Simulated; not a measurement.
Rock-salt NaBr, treated with r²SCAN (plane waves, PAW).

Run with plane-wave cutoff 560 eV, 10×10×10 k mesh, Fermi–Dirac smearing 0.01 eV, scalar-relativistic PAW data made under PBE.

The direct gap at Γ against volume; x = 100 ln(V/26.301 Å³). One gap is withheld.

| V (Å³/atom) | x | gap (eV) |
|---|---|---|
| 24.723 | -6.19 | ? |
| 25.249 | -4.08 | 5.124 |
| 25.775 | -2.02 | 5.052 |
| 26.301 | 0.00 | 4.984 |
| 26.827 | 1.98 | 4.919 |
| 27.353 | 3.92 | 4.858 |
| 27.879 | 5.83 | 4.799 |

Q: Fit a straight line to the rows shown, give the volume deformation potential and predict the withheld gap.

A: Means of the 6 rows: x̄ = 0.938, ȳ = 4.9560 eV. Σ(x − x̄)(y − ȳ) = -2.2521 and Σ(x − x̄)² = 68.720, so the slope is -0.0328 eV per unit of x, and dE_g/d ln V = -3.3 eV. At x = -6.19: 4.9560 + (-0.0328) × (-6.19 − (0.938)) = 5.190 eV. The run gives 5.201 eV, 0.011 eV above the line, as the curve bends the same way over all rows.

Measured, for comparison: band gap 7.1 eV (temperature not stated, not corrected to a static lattice; as tabulated in Aguado et al. (1998), arXiv:cond-mat/9809176).

Spin–orbit coupling is not included.
